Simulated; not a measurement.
For 2H MoS₂, revPBE (PAW) gives:

lattice parameter a: 3.203 Å
lattice parameter c: 17.813 Å

Q: What does HSE06 (plane waves, PAW) give for the same quantities?

A: 
- lattice constant a: 3.150 Å (falls by 1.7 %)
- lattice parameter c: 14.337 Å (decreases by 20 %)

For comparison: lattice constant a 3.16 Å (measured, 300 K, not corrected to a static lattice; as tabulated in arXiv:1605.07067); lattice parameter c 12.294 Å (measured, 300 K, no zero-point or thermal correction; as tabulated in arXiv:1605.07067).

Changes are worked out from the printed values.

Unless a cell is named, each level is at its own relaxed cell (revPBE 26.38, HSE06 20.54 Å³/atom).

The crystal itself was run without spin with revPBE, HSE06; a magnetic state was not tried in these runs.

Caveats: for a layered or molecular solid the relaxed cell lies over 5 % above the published volume, where the minimum can be shallow (revPBE, HSE06); the cell comes from a level without a dispersion term, which matters for the spacing of layers, chains or molecules (revPBE, HSE06). The program's density-functional and Hartree–Fock values are scalar-relativistic unless marked +SOC, with PAW data made under PBE.
